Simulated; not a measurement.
**BNH₃ (doublet): trial inputs and their diagnosis at distance B1–N2 = 1.374 Å**

2 inputs are run for BNH₃ (doublet) as typed; the log has to tell whether the result can be used and what must change.

Program: an electronic-structure code, Gaussian basis. Level of theory: the settings change from run to run. These are calculated values, not measurements.

### 1 The system

The geometry derives from a PBE0/def2-TZVP stationary point (not a proven minimum). One bond is set to the value named and the two fragments are kept rigid.

5 atoms, charge 0, spin multiplicity 2.

Atoms are counted from 1 here; the program's logs count them from 0.

Bond lengths: B1–N2 1.374 Å, B1–H3 1.195 Å, N2–H4 1.011 Å, N2–H5 1.007 Å. Angles: N2–B1–H3 125.1°, B1–N2–H4 123.7°, B1–N2–H5 123.2°, H4–N2–H5 113.1°.

### 2 Try 1

The input, in.yaml:

```yaml
crystal:
  periodic: [false, false, false]
  atoms:
    - {symbol: B, position_ang: [0.000000, -0.179775, 0.786527]}
    - {symbol: N, position_ang: [0.000000, 0.067403, -0.564987]}
    - {symbol: H, position_ang: [0.000000, 0.657847, 1.639246]}
    - {symbol: H, position_ang: [0.000000, 0.995722, -0.965199]}
    - {symbol: H, position_ang: [0.000000, -0.661987, -1.258945]}
basis:
  gaussian: {orbitals: cc-pVDZ}
magnetization: {spin_polarized: false, initial_magnetization: 1}
correlation: {active_space: {ras: {orbitals: [7, 1, 35], electrons: 15, max_holes: 2, max_particles: 2}, fixed_orbitals: true}}
nroots: 3
```

Run with:

```console
dft run in.yaml --threads 1 --pin off --events-out ev --progress --plain --max-ram 2393MiB
```

The log of the run:

```text
Error: YAML parse error: error: line 13 column 1: unknown field `nroots`, expected one of crystal, accuracy, basis, kpoints, hamiltonian, magnetization, projection, total_charge, correlation, batch, efield, external_charges, scf, relax, neb, saddle, md, ramp, phonons, dielectric, real_time, elastic, magnetic_configurations, gw, evaluate, workflow, output, checkpoint, execution
  --> <input>:13:1
   |
11 | magnetization: {spin_polarized: false, initial_magnetization: 1}
12 | correlation: {active_space: {ras: {orbitals: [7, 1, 35], electron…
13 | nroots: 3
   | ^ unknown field `nroots`, expected one of crystal, accuracy, basis, kpoints, hamiltonian, magnetization, projection, total_charge, correlation, batch, efield, external_charges, scf, relax, neb, saddle, md, ramp, phonons, dielectric, real_time, elastic, magnetic_configurations, gw, evaluate, workflow, output, checkpoint, execution
```

Wall time 0.03 s (1 thread of Intel Xeon Platinum 8259CL at 2.50GHz, shared host).

Diagnosis: The run was refused. The input holds a key that the program doesn't read here. Cure: remove it or spell it as the reference does.

### 3 Try 2

The input, in.yaml:

```yaml
crystal:
  periodic: [false, false, false]
  atoms:
    - {symbol: B, position_ang: [0.000000, -0.179775, 0.786527]}
    - {symbol: N, position_ang: [0.000000, 0.067403, -0.564987]}
    - {symbol: H, position_ang: [0.000000, 0.657847, 1.639246]}
    - {symbol: H, position_ang: [0.000000, 0.995722, -0.965199]}
    - {symbol: H, position_ang: [0.000000, -0.661987, -1.258945]}
basis:
  gaussian: {orbitals: def2-SVP}
magnetization: {spin_polarized: false, initial_magnetization: 1}
correlation: {active_space: {ras: {orbitals: [5, 1, 35], electrons: 12, max_holes: 2, max_particles: 2}, fixed_orbitals: true}}
```

Same command.

The log of the run:

```text
Functional definition: HF
  name "HF"
  cite "Fock, Z. Phys. 61, 126 (1930) doi:10.1007/BF01340294"
  parent pbe
  exchange = exact_x
  correlation = 0
442 factors; integrals over basis functions are off by at most 1.4e-3 eV
mean field evaluation 1: about -2196.4793 eV, gradient 2.6e1 eV
mean field evaluation 2: about -2196.4797 eV, gradient 2.6e1 eV
mean field evaluation 4: about -2198.4486 eV, gradient 2.4e0 eV
mean field evaluation 8: about -2198.4793 eV, gradient 9.9e-5 eV
mean field -2198.47925086 eV, -80.7926222863 hartree, gradient 1.5e-6 eV, S^2 0.750000; 0 other end points of the search recorded, 0 dependent functions left out
reference -2198.47925086 eV, -80.7926222863 hartree; 8, 7 occupied and 35, 36 virtual orbitals, 442 factors
Error: 12 electrons in 41 orbitals form no window around the highest filled level of the reference
```

It took 0.24 s on 1 thread of Intel Xeon Platinum 8259CL at 2.50GHz, shared host.

**Diagnosis.** The run stopped with an error. The electron count of the restricted space is wrong. To mend it, count the correlated electrons again.

### 4 Summary

```csv
try,level,ended,cause,time
1,CISD/cc-pVDZ,refused,the input holds a key that the program doesn't read here,0.03 s
2,CISD/def2-SVP,stopped by an error,the electron count of the restricted space is wrong,0.24 s
```

1 refused, 1 stopped by an error.
